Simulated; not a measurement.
# Si₂P (quartet): B3LYP, wB97M-V, B2PLYP, RPA-PBE over vertical spin and charge gaps and displaced geometries, cc-pVDZ, part 2 of 3

Gaussian basis; cc-pVDZ, all electrons in the functionals, frozen cores in the correlation of double hybrids and RPA.

**13. wB97M-V, charge 1, quintet**

The input, in.yaml:

```yaml
crystal:
  periodic: [false, false, false]
  atoms:
    - {symbol: Si, position_ang: [0.000000, 0.000000, 2.159500]}
    - {symbol: P, position_ang: [0.000000, 0.000000, 0.000000]}
    - {symbol: Si, position_ang: [0.000000, 0.000000, -2.159500]}
basis:
  gaussian: {orbitals: cc-pVDZ}
total_charge: 1
magnetization: {spin_polarized: true, initial_magnetization: 4}
hamiltonian: {xc: {name: wB97M-V}}
output: {forces: true, orbitals: {seedname: orbitals}}
```

Launch:

```sh
$ dft run in.yaml --threads 1 --pin off --events-out ev --progress --plain --max-ram 2393MiB
```

What it wrote:

```text
Functional definition: wB97M-V
  name "wB97M-V"
  cite "Mardirossian & Head-Gordon, J. Chem. Phys. 144, 214110 (2016) doi:10.1063/1.4952647"
  cite "Becke, J. Chem. Phys. 107, 8554 (1997) doi:10.1063/1.475007"
  cite "Vydrov & Van Voorhis, J. Chem. Phys. 133, 244103 (2010) doi:10.1063/1.3521275"
  # Of w^i u^j: cxij and so on, Table III.
  parameter omega = 0.3/bohr
  parameter cx = 0.15
  parameter cx01 = 1.007
  parameter cx10 = 0.259
  parameter css00 = 0.443
  parameter css04 = -1.437
  parameter css10 = -4.535
  parameter css20 = -3.390
  parameter css43 = 4.278
  parameter cos00 = 1.000
  parameter cos10 = 1.358
  parameter cos20 = 2.924
  parameter cos21 = -8.812
  parameter cos60 = -1.390
  parameter cos61 = 9.142
  parameter b = 6.0
  parameter c = 0.01
  gx(w, u) = 1 - cx + cx01*u + cx10*w
  gss(w, u) = css00 + css04*u^4 + css10*w + css20*w^2 + css43*w^4*u^3
  gos(w, u) = cos00 + cos10*w + (cos20 + cos21*u)*w^2 + (cos60 + cos61*u)*w^6
  exchange = spin_sum(e_x_unif_sr(omega)*gx(b97_w, b97_u_x)) + cx*exact_x_sr(omega) + exact_x_lr(omega)
  correlation = spin_sum(e_c_pw_mod_same_spin*gss(b97_w, b97_u_same))
      + integral(e_c_pw_mod_opposite_spin*gos(b97_w_opposite, b97_u_opposite)) + vv10(b, c)
562 factors; integrals over basis functions are off by at most 7.8e-4 eV
177 factors; integrals over basis functions are off by at most 1.5e-5 eV
mean field evaluation 1: about -25026.9123 eV, gradient 1.2e1 eV
mean field evaluation 2: about -25027.3419 eV, gradient 1.1e1 eV
mean field evaluation 4: about -25028.3015 eV, gradient 3.7e-1 eV
mean field evaluation 8: about -25028.3675 eV, gradient 3.3e-2 eV
mean field evaluation 16: about -25028.3676 eV, gradient 7.2e-5 eV
mean field evaluation 32: about -25028.4894 eV, gradient 1.3e-5 eV
mean field -25028.48944214 eV, -919.7800220793 hartree, gradient 1.4e-6 eV, S^2 6.007731; 5 other end points of the search recorded, 0 dependent functions left out
the calculation of the forces begins
reference -25028.48947674 eV, -919.7800233507 hartree; 23, 19 occupied and 31, 35 virtual orbitals, 562 factors
Total energy: -25028.48947674 eV, -919.7800233507 hartree
Atom 0 at     0.000000     0.000000     2.159500 Å, force     0.000000    -0.000000     2.038239 eV/Å
Atom 1 at     0.000000     0.000000     0.000000 Å, force    -0.000000    -0.000000     0.000000 eV/Å
Atom 2 at     0.000000     0.000000    -2.159500 Å, force    -0.000000     0.000000    -2.038239 eV/Å
Dipole moment:    -0.000000     0.000000     0.000000 e Å
```

Run time: 27 s. Hardware: 1 thread of Arm Neoverse V2, shared host.

From the report: ⟨S²⟩ of the determinant 6.008 (pure quintet: 6.00).

From charge 0, quartet: +211.0 kcal/mol.

**14. wB97M-V, displaced geometry v2**

The input, in.yaml:

```yaml
crystal:
  periodic: [false, false, false]
  atoms:
    - {symbol: Si, position_ang: [0.084376, 0.005225, 2.154498]}
    - {symbol: P, position_ang: [-0.080498, 0.013599, 0.006591]}
    - {symbol: Si, position_ang: [-0.003878, -0.018825, -2.161089]}
basis:
  gaussian: {orbitals: cc-pVDZ}
magnetization: {spin_polarized: true, initial_magnetization: 3}
hamiltonian: {xc: {name: wB97M-V}}
output: {forces: true, orbitals: {seedname: orbitals}}
```

The command is unchanged.

What it wrote:

```text
Functional definition: wB97M-V
  name "wB97M-V"
  cite "Mardirossian & Head-Gordon, J. Chem. Phys. 144, 214110 (2016) doi:10.1063/1.4952647"
  cite "Becke, J. Chem. Phys. 107, 8554 (1997) doi:10.1063/1.475007"
  cite "Vydrov & Van Voorhis, J. Chem. Phys. 133, 244103 (2010) doi:10.1063/1.3521275"
  # Of w^i u^j: cxij and so on, Table III.
  parameter omega = 0.3/bohr
  parameter cx = 0.15
  parameter cx01 = 1.007
  parameter cx10 = 0.259
  parameter css00 = 0.443
  parameter css04 = -1.437
  parameter css10 = -4.535
  parameter css20 = -3.390
  parameter css43 = 4.278
  parameter cos00 = 1.000
  parameter cos10 = 1.358
  parameter cos20 = 2.924
  parameter cos21 = -8.812
  parameter cos60 = -1.390
  parameter cos61 = 9.142
  parameter b = 6.0
  parameter c = 0.01
  gx(w, u) = 1 - cx + cx01*u + cx10*w
  gss(w, u) = css00 + css04*u^4 + css10*w + css20*w^2 + css43*w^4*u^3
  gos(w, u) = cos00 + cos10*w + (cos20 + cos21*u)*w^2 + (cos60 + cos61*u)*w^6
  exchange = spin_sum(e_x_unif_sr(omega)*gx(b97_w, b97_u_x)) + cx*exact_x_sr(omega) + exact_x_lr(omega)
  correlation = spin_sum(e_c_pw_mod_same_spin*gss(b97_w, b97_u_same))
      + integral(e_c_pw_mod_opposite_spin*gos(b97_w_opposite, b97_u_opposite)) + vv10(b, c)
562 factors; integrals over basis functions are off by at most 7.8e-4 eV
177 factors; integrals over basis functions are off by at most 1.6e-5 eV
mean field evaluation 1: about -25036.1046 eV, gradient 9.0e0 eV
mean field evaluation 2: about -25036.2856 eV, gradient 1.0e1 eV
mean field evaluation 4: about -25037.1954 eV, gradient 6.9e-1 eV
mean field evaluation 8: about -25037.2719 eV, gradient 3.4e-2 eV
mean field evaluation 16: about -25037.2719 eV, gradient 1.3e-3 eV
mean field evaluation 32: about -25037.4724 eV, gradient 3.3e0 eV
mean field evaluation 64: about -25037.6342 eV, gradient 2.1e-5 eV
mean field -25037.63419440 eV, -920.1160855261 hartree, gradient 4.8e-10 eV, S^2 3.787281; 4 other end points of the search recorded, 0 dependent functions left out
the calculation of the forces begins
reference -25037.63422702 eV, -920.1160867251 hartree; 23, 20 occupied and 31, 34 virtual orbitals, 562 factors
Total energy: -25037.63422702 eV, -920.1160867251 hartree
Atom 0 at     0.084376     0.005225     2.154498 Å, force    -0.010983     0.003901     0.227849 eV/Å
Atom 1 at    -0.080498     0.013599     0.006591 Å, force     0.035447    -0.007060    -0.121805 eV/Å
Atom 2 at    -0.003878    -0.018825    -2.161089 Å, force    -0.024464     0.003159    -0.106044 eV/Å
Dipole moment:     0.012844    -0.002041     0.013266 e Å
```

Wall time 91 s (1 thread of Arm Neoverse V2, shared host); peak memory 0.26 GiB.

From the report: ⟨S²⟩ of the determinant 3.787 (pure quartet: 3.75).

From charge 0, quartet: +0.1 kcal/mol.

**15. B2PLYP, charge 0, quartet**

The input, in.yaml:

```yaml
crystal:
  periodic: [false, false, false]
  atoms:
    - {symbol: Si, position_ang: [0.000000, 0.000000, 2.159500]}
    - {symbol: P, position_ang: [0.000000, 0.000000, 0.000000]}
    - {symbol: Si, position_ang: [0.000000, 0.000000, -2.159500]}
basis:
  gaussian: {orbitals: cc-pVDZ}
magnetization: {spin_polarized: true, initial_magnetization: 3}
hamiltonian: {xc: {name: B2PLYP}}
correlation: {electrons: outside_noble_gas}
```

The command is unchanged.

What it wrote, cut to the lines that bear on the results:

```text
Functional definition: B2PLYP
  name "B2PLYP"
  cite "Grimme, J. Chem. Phys. 124, 034108 (2006) doi:10.1063/1.2148954"
  cite "Becke, Phys. Rev. A 38, 3098 (1988) doi:10.1103/PhysRevA.38.3098"
  cite "Lee, Yang & Parr, Phys. Rev. B 37, 785 (1988) doi:10.1103/PhysRevB.37.785"
[...]
562 factors; integrals over basis functions are off by at most 7.8e-4 eV
[...]
mean field -25026.60661369 eV, -919.7108294099 hartree, gradient 2.0e-6 eV, S^2 3.829517; 14 other end points of the search recorded, 0 dependent functions left out
15 core orbitals not correlated: weight in the atoms' cores, before any rotation towards them, 1.000 or more for the frozen orbitals, at most 0.000 for the correlated occupied ones
reference -25026.60674120 eV, -919.7108340958 hartree; 8, 5 occupied and 31, 34 virtual orbitals, 562 factors
second order -8.57118322 eV of doubles, -0.00000000 eV of singles
Total energy: -25028.92096067 eV, -919.7958800926 hartree
```

Wall time 9.5 s (1 thread of Arm Neoverse V2, shared host).

From the report: ⟨S²⟩ of the determinant 3.830 (pure quartet: 3.75).

**16. B2PLYP, charge 0, doublet**

Edit in.yaml of step 15 so:

```diff
@@ -8,3 +8,3 @@
   gaussian: {orbitals: cc-pVDZ}
-magnetization: {spin_polarized: true, initial_magnetization: 3}
+magnetization: {spin_polarized: true, initial_magnetization: 1}
 hamiltonian: {xc: {name: B2PLYP}}
```

The command is unchanged.

What it wrote, cut to the lines that bear on the results:

```text
Functional definition: B2PLYP
  name "B2PLYP"
  cite "Grimme, J. Chem. Phys. 124, 034108 (2006) doi:10.1063/1.2148954"
  cite "Becke, Phys. Rev. A 38, 3098 (1988) doi:10.1103/PhysRevA.38.3098"
  cite "Lee, Yang & Parr, Phys. Rev. B 37, 785 (1988) doi:10.1103/PhysRevB.37.785"
[...]
562 factors; integrals over basis functions are off by at most 7.8e-4 eV
[...]
mean field -25028.18250653 eV, -919.7687424034 hartree, gradient 6.9e-6 eV, S^2 0.886036; 4 other end points of the search recorded, 0 dependent functions left out
15 core orbitals not correlated: weight in the atoms' cores, before any rotation towards them, 1.000 or more for the frozen orbitals, at most 0.000 for the correlated occupied ones
reference -25028.18263764 eV, -919.7687472217 hartree; 7, 6 occupied and 32, 33 virtual orbitals, 562 factors
second order -9.42607611 eV of doubles, -0.00000000 eV of singles
Total energy: -25030.72767819 eV, -919.8622757368 hartree
```

Run time: 3.7 s. Hardware: 1 thread of Arm Neoverse V2, shared host.

From the report: ⟨S²⟩ of the determinant 0.886 (pure doublet: 0.75).

From charge 0, quartet: -41.7 kcal/mol.

**17. B2PLYP, charge 0, sextet**

Edit in.yaml of step 16 so:

```diff
@@ -8,3 +8,3 @@
   gaussian: {orbitals: cc-pVDZ}
-magnetization: {spin_polarized: true, initial_magnetization: 1}
+magnetization: {spin_polarized: true, initial_magnetization: 5}
 hamiltonian: {xc: {name: B2PLYP}}
```

Same command.

What it wrote, cut to the lines that bear on the results:

```text
Functional definition: B2PLYP
  name "B2PLYP"
  cite "Grimme, J. Chem. Phys. 124, 034108 (2006) doi:10.1063/1.2148954"
  cite "Becke, Phys. Rev. A 38, 3098 (1988) doi:10.1103/PhysRevA.38.3098"
  cite "Lee, Yang & Parr, Phys. Rev. B 37, 785 (1988) doi:10.1103/PhysRevB.37.785"
[...]
562 factors; integrals over basis functions are off by at most 7.8e-4 eV
[...]
mean field -25023.68052227 eV, -919.6032975335 hartree, gradient 1.6e-6 eV, S^2 8.835527; 9 other end points of the search recorded, 0 dependent functions left out
15 core orbitals not correlated: weight in the atoms' cores, before any rotation towards them, 1.000 or more for the frozen orbitals, at most 0.000 for the correlated occupied ones
reference -25023.68064047 eV, -919.6033018775 hartree; 9, 4 occupied and 30, 35 virtual orbitals, 562 factors
second order -8.09411909 eV of doubles, -0.00000000 eV of singles
Total energy: -25025.86605263 eV, -919.6836142929 hartree
```

Run time: 12 s. Hardware: 1 thread of Arm Neoverse V2, shared host.

From the report: ⟨S²⟩ of the determinant 8.836 (pure sextet: 8.75).

From charge 0, quartet: +70.4 kcal/mol.

**18. B2PLYP, charge 1, triplet**

Edit in.yaml of step 17 so:

```diff
@@ -8,3 +8,4 @@
   gaussian: {orbitals: cc-pVDZ}
-magnetization: {spin_polarized: true, initial_magnetization: 5}
+total_charge: 1
+magnetization: {spin_polarized: true, initial_magnetization: 2}
 hamiltonian: {xc: {name: B2PLYP}}
```

Same command.

What it wrote, cut to the lines that bear on the results:

```text
Functional definition: B2PLYP
  name "B2PLYP"
  cite "Grimme, J. Chem. Phys. 124, 034108 (2006) doi:10.1063/1.2148954"
  cite "Becke, Phys. Rev. A 38, 3098 (1988) doi:10.1103/PhysRevA.38.3098"
  cite "Lee, Yang & Parr, Phys. Rev. B 37, 785 (1988) doi:10.1103/PhysRevB.37.785"
[...]
562 factors; integrals over basis functions are off by at most 7.8e-4 eV
[...]
mean field -25019.87948386 eV, -919.4636119486 hartree, gradient 1.4e-6 eV, S^2 2.011999; 11 other end points of the search recorded, 0 dependent functions left out
15 core orbitals not correlated: weight in the atoms' cores, before any rotation towards them, 1.000 or more for the frozen orbitals, at most 0.000 for the correlated occupied ones
reference -25019.87961745 eV, -919.4636168579 hartree; 7, 5 occupied and 32, 34 virtual orbitals, 562 factors
second order -8.08496079 eV of doubles, -0.00000000 eV of singles
Total energy: -25022.06255687 eV, -919.5438384016 hartree
```

Wall time 14 s (1 thread of Arm Neoverse V2, shared host).

From the report: ⟨S²⟩ of the determinant 2.012 (pure triplet: 2.00).

From charge 0, quartet: +158.2 kcal/mol.

**19. B2PLYP, charge 1, quintet**

Edit in.yaml of step 18 so:

```diff
@@ -9,3 +9,3 @@
 total_charge: 1
-magnetization: {spin_polarized: true, initial_magnetization: 2}
+magnetization: {spin_polarized: true, initial_magnetization: 4}
 hamiltonian: {xc: {name: B2PLYP}}
```

Same command.

What it wrote, cut to the lines that bear on the results:

```text
Functional definition: B2PLYP
  name "B2PLYP"
  cite "Grimme, J. Chem. Phys. 124, 034108 (2006) doi:10.1063/1.2148954"
  cite "Becke, Phys. Rev. A 38, 3098 (1988) doi:10.1103/PhysRevA.38.3098"
  cite "Lee, Yang & Parr, Phys. Rev. B 37, 785 (1988) doi:10.1103/PhysRevB.37.785"
[...]
562 factors; integrals over basis functions are off by at most 7.8e-4 eV
[...]
mean field -25017.79336323 eV, -919.3869484292 hartree, gradient 7.4e-6 eV, S^2 6.028144; 14 other end points of the search recorded, 0 dependent functions left out
15 core orbitals not correlated: weight in the atoms' cores, before any rotation towards them, 1.000 or more for the frozen orbitals, at most 0.000 for the correlated occupied ones
reference -25017.79350030 eV, -919.3869534667 hartree; 8, 4 occupied and 31, 35 virtual orbitals, 562 factors
second order -7.47294934 eV of doubles, -0.00000000 eV of singles
Total energy: -25019.81119663 eV, -919.4611024389 hartree
```

Wall time 20 s (1 thread of Arm Neoverse V2, shared host).

From the report: ⟨S²⟩ of the determinant 6.028 (pure quintet: 6.00).

From charge 0, quartet: +210.1 kcal/mol.

**20. B2PLYP, displaced geometry v1**

The input, in.yaml:

```yaml
crystal:
  periodic: [false, false, false]
  atoms:
    - {symbol: Si, position_ang: [-0.015433, -0.009008, 2.181140]}
    - {symbol: P, position_ang: [-0.016266, -0.025151, 0.010487]}
    - {symbol: Si, position_ang: [0.031698, 0.034159, -2.191627]}
basis:
  gaussian: {orbitals: cc-pVDZ}
magnetization: {spin_polarized: true, initial_magnetization: 3}
hamiltonian: {xc: {name: B2PLYP}}
correlation: {electrons: outside_noble_gas}
```

Same command.

What it wrote, cut to the lines that bear on the results:

```text
Functional definition: B2PLYP
  name "B2PLYP"
  cite "Grimme, J. Chem. Phys. 124, 034108 (2006) doi:10.1063/1.2148954"
  cite "Becke, Phys. Rev. A 38, 3098 (1988) doi:10.1103/PhysRevA.38.3098"
  cite "Lee, Yang & Parr, Phys. Rev. B 37, 785 (1988) doi:10.1103/PhysRevB.37.785"
[...]
562 factors; integrals over basis functions are off by at most 8.3e-4 eV
[...]
mean field -25026.61265257 eV, -919.7110513347 hartree, gradient 2.0e-10 eV, S^2 3.836243; 9 other end points of the search recorded, 0 dependent functions left out
15 core orbitals not correlated: weight in the atoms' cores, before any rotation towards them, 1.000 or more for the frozen orbitals, at most 0.000 for the correlated occupied ones
reference -25026.61278041 eV, -919.7110560325 hartree; 8, 5 occupied and 31, 34 virtual orbitals, 562 factors
second order -8.61817691 eV of doubles, -0.00000000 eV of singles
Total energy: -25028.93968817 eV, -919.7965683156 hartree
```

Wall time 62 s (1 thread of Arm Neoverse V2, shared host).

From the report: ⟨S²⟩ of the determinant 3.836 (pure quartet: 3.75).

From charge 0, quartet: -0.4 kcal/mol.

**21. B2PLYP, displaced geometry v2**

The input, in.yaml:

```yaml
crystal:
  periodic: [false, false, false]
  atoms:
    - {symbol: Si, position_ang: [0.084376, 0.005225, 2.154498]}
    - {symbol: P, position_ang: [-0.080498, 0.013599, 0.006591]}
    - {symbol: Si, position_ang: [-0.003878, -0.018825, -2.161089]}
basis:
  gaussian: {orbitals: cc-pVDZ}
magnetization: {spin_polarized: true, initial_magnetization: 3}
hamiltonian: {xc: {name: B2PLYP}}
correlation: {electrons: outside_noble_gas}
```

The command is unchanged.

What it wrote, cut to the lines that bear on the results:

```text
Functional definition: B2PLYP
  name "B2PLYP"
  cite "Grimme, J. Chem. Phys. 124, 034108 (2006) doi:10.1063/1.2148954"
  cite "Becke, Phys. Rev. A 38, 3098 (1988) doi:10.1103/PhysRevA.38.3098"
  cite "Lee, Yang & Parr, Phys. Rev. B 37, 785 (1988) doi:10.1103/PhysRevB.37.785"
[...]
562 factors; integrals over basis functions are off by at most 7.8e-4 eV
[...]
mean field -25026.60460267 eV, -919.7107555064 hartree, gradient 4.3e-10 eV, S^2 3.830421; 11 other end points of the search recorded, 0 dependent functions left out
15 core orbitals not correlated: weight in the atoms' cores, before any rotation towards them, 1.000 or more for the frozen orbitals, at most 0.000 for the correlated occupied ones
reference -25026.60473224 eV, -919.7107602678 hartree; 8, 5 occupied and 31, 34 virtual orbitals, 562 factors
second order -8.57215691 eV of doubles, -0.00000000 eV of singles
Total energy: -25028.91921461 eV, -919.7958159260 hartree
```

It took 47 s on 1 thread of Arm Neoverse V2, shared host.

From the report: ⟨S²⟩ of the determinant 3.830 (pure quartet: 3.75).

From charge 0, quartet: 0.0 kcal/mol.

**22. RPA-PBE, charge 0, quartet**

The input, in.yaml:

```yaml
crystal:
  periodic: [false, false, false]
  atoms:
    - {symbol: Si, position_ang: [0.000000, 0.000000, 2.159500]}
    - {symbol: P, position_ang: [0.000000, 0.000000, 0.000000]}
    - {symbol: Si, position_ang: [0.000000, 0.000000, -2.159500]}
basis:
  gaussian: {orbitals: cc-pVDZ}
magnetization: {spin_polarized: true, initial_magnetization: 3}
hamiltonian: {xc: {name: PBE}}
correlation: {method: rpa, electrons: outside_noble_gas}
```

The command is unchanged.

What it wrote, cut to the lines that bear on the results:

```text
Functional definition: PBE
  name "PBE"
  cite "Perdew, Burke & Ernzerhof, Phys. Rev. Lett. 77, 3865 (1996) doi:10.1103/PhysRevLett.77.3865"
  parent pbe
[...]
562 factors; integrals over basis functions are off by at most 7.8e-4 eV
[...]
mean field -25027.41690515 eV, -919.7406070719 hartree, gradient 1.0e-6 eV, S^2 3.768933; 18 other end points of the search recorded, 0 dependent functions left out
15 core orbitals not correlated: weight in the atoms' cores, before any rotation towards them, 1.000 or more for the frozen orbitals, at most 0.000 for the correlated occupied ones
reference -24991.85607265 eV, -918.4337705814 hartree; 8, 5 occupied and 31, 34 virtual orbitals, 562 factors
Total energy: -25004.17515923 eV, -918.8864886631 hartree
```

Wall time 23 s (1 thread of Arm Neoverse V2, shared host).

From the report: ⟨S²⟩ of the determinant 3.769 (pure quartet: 3.75).

**23. RPA-PBE, charge 0, doublet**

Edit in.yaml of step 22 so:

```diff
@@ -8,3 +8,3 @@
   gaussian: {orbitals: cc-pVDZ}
-magnetization: {spin_polarized: true, initial_magnetization: 3}
+magnetization: {spin_polarized: true, initial_magnetization: 1}
 hamiltonian: {xc: {name: PBE}}
```

The command is unchanged.

What it wrote, cut to the lines that bear on the results:

```text
Functional definition: PBE
  name "PBE"
  cite "Perdew, Burke & Ernzerhof, Phys. Rev. Lett. 77, 3865 (1996) doi:10.1103/PhysRevLett.77.3865"
  parent pbe
[...]
562 factors; integrals over basis functions are off by at most 7.8e-4 eV
[...]
mean field -25029.09758653 eV, -919.8023709733 hartree, gradient 1.2e-6 eV, S^2 0.771274; 10 other end points of the search recorded, 0 dependent functions left out
15 core orbitals not correlated: weight in the atoms' cores, before any rotation towards them, 1.000 or more for the frozen orbitals, at most 0.000 for the correlated occupied ones
reference -24992.92087006 eV, -918.4729011646 hartree; 7, 6 occupied and 32, 33 virtual orbitals, 562 factors
Total energy: -25005.96371261 eV, -918.9522167876 hartree
```

Wall time 11 s (1 thread of Arm Neoverse V2, shared host).

From the report: ⟨S²⟩ of the determinant 0.771 (pure doublet: 0.75).

From charge 0, quartet: -41.2 kcal/mol.

**24. RPA-PBE, charge 0, sextet**

Edit in.yaml of step 23 so:

```diff
@@ -8,3 +8,3 @@
   gaussian: {orbitals: cc-pVDZ}
-magnetization: {spin_polarized: true, initial_magnetization: 1}
+magnetization: {spin_polarized: true, initial_magnetization: 5}
 hamiltonian: {xc: {name: PBE}}
```

The command is unchanged.

What it wrote, cut to the lines that bear on the results:

```text
Functional definition: PBE
  name "PBE"
  cite "Perdew, Burke & Ernzerhof, Phys. Rev. Lett. 77, 3865 (1996) doi:10.1103/PhysRevLett.77.3865"
  parent pbe
[...]
562 factors; integrals over basis functions are off by at most 7.8e-4 eV
[...]
mean field -25024.38256075 eV, -919.6290969720 hartree, gradient 6.5e-6 eV, S^2 8.767167; 12 other end points of the search recorded, 0 dependent functions left out
15 core orbitals not correlated: weight in the atoms' cores, before any rotation towards them, 1.000 or more for the frozen orbitals, at most 0.000 for the correlated occupied ones
reference -24989.49766819 eV, -918.3471008160 hartree; 9, 4 occupied and 30, 35 virtual orbitals, 562 factors
Total energy: -25001.08513775 eV, -918.7729324681 hartree
```

It took 16 s on 1 thread of Arm Neoverse V2, shared host.

From the report: ⟨S²⟩ of the determinant 8.767 (pure sextet: 8.75).

From charge 0, quartet: +71.3 kcal/mol.

**25. RPA-PBE, charge 1, triplet**

Edit in.yaml of step 24 so:

```diff
@@ -8,3 +8,4 @@
   gaussian: {orbitals: cc-pVDZ}
-magnetization: {spin_polarized: true, initial_magnetization: 5}
+total_charge: 1
+magnetization: {spin_polarized: true, initial_magnetization: 2}
 hamiltonian: {xc: {name: PBE}}
```

Same command.

What it wrote, cut to the lines that bear on the results:

```text
Functional definition: PBE
  name "PBE"
  cite "Perdew, Burke & Ernzerhof, Phys. Rev. Lett. 77, 3865 (1996) doi:10.1103/PhysRevLett.77.3865"
  parent pbe
[...]
562 factors; integrals over basis functions are off by at most 7.8e-4 eV
[...]
mean field -25020.28848396 eV, -919.4786424248 hartree, gradient 1.1e-6 eV, S^2 2.008107; 12 other end points of the search recorded, 0 dependent functions left out
15 core orbitals not correlated: weight in the atoms' cores, before any rotation towards them, 1.000 or more for the frozen orbitals, at most 0.000 for the correlated occupied ones
reference -24985.42908454 eV, -918.1975831248 hartree; 7, 5 occupied and 32, 34 virtual orbitals, 562 factors
Total energy: -24997.28422817 eV, -918.6332516175 hartree
```

Wall time 13 s (1 thread of Arm Neoverse V2, shared host).

From the report: ⟨S²⟩ of the determinant 2.008 (pure triplet: 2.00).

From charge 0, quartet: +158.9 kcal/mol.

(Part 2 of 3 ends here.)
